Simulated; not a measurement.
System: C2H5, charge 0, doublet. C2H5 (SMILES C[CH2], doublet).
B3LYP-D3(BJ)/def2-TZVP minimum from the program:
```xyz
7

C     -0.0207    -0.6912     0.0019
C      0.0032     0.7917    -0.0023
H      0.9947    -1.1171     0.0074
H     -0.5251    -1.0873     0.8864
H     -0.5178    -1.0924    -0.8844
H      0.0727     1.3495     0.9213
H      0.0803     1.3441    -0.9285
```
Charge 0, spin multiplicity 2.

Quantity: enthalpy of formation at 298 K (by atomisation, with harmonic B3LYP-D3(BJ) thermal terms and the atoms' measured values of the G2/97 table; no spin-orbit terms), in kJ/mol. Open shells are spin-unrestricted; no spin-orbit coupling. CBS(X,Y): correlation extrapolated as X^-3, Hartree-Fock from the larger set (Q,5: extrapolated as (X+1)exp(-9√X)). A bracket is a step between two methods taken in the basis named. Functionals run without relativity, which enters their misses. Double hybrids freeze cores in their MP2 part. 'core' is core correlation in cc-pwCVTZ, 'X2C' scalar relativity in cc-pVTZ-DK, both at CCSD(T). Where a partner has so few electrons that a lower coupled-cluster level is exact, that level stands in.

Measured: 28.9 kcal/mol, 120.9 kJ/mol (G2/97 table in ASE (Curtiss et al.)); atomic spin-orbit terms, which the calculations lack, would raise the computed values.

Problem. How far off this value is PBE/def2-TZVPD, in which direction, and which of these levels come nearer: r2SCAN/def2-TZVPD, B3LYP/def2-TZVPD, wB97M-V/def2-TZVPD, B2PLYP/def2-TZVPD, CCSD(T)/CBS(cc-pVQZ,cc-pV5Z) + core + X2C?

Solution. PBE gives 89.2 kJ/mol, 31.7 kJ/mol below it. Errors of the others: r2SCAN/def2-TZVPD -16.1; B3LYP/def2-TZVPD -1.9; wB97M-V/def2-TZVPD 1.0; B2PLYP/def2-TZVPD 26.3; CCSD(T)/CBS(cc-pVQZ,cc-pV5Z) + core + X2C 0.6; CCSD(T)/CBS(cc-pVQZ,cc-pV5Z) + [CCSDT(Q) - CCSD(T)]/cc-pVTZ + core + X2C 0.3 kJ/mol. Nearer than PBE: r2SCAN/def2-TZVPD, B3LYP/def2-TZVPD, wB97M-V/def2-TZVPD, B2PLYP/def2-TZVPD, CCSD(T)/CBS(cc-pVQZ,cc-pV5Z) + core + X2C, CCSD(T)/CBS(cc-pVQZ,cc-pV5Z) + [CCSDT(Q) - CCSD(T)]/cc-pVTZ + core + X2C.
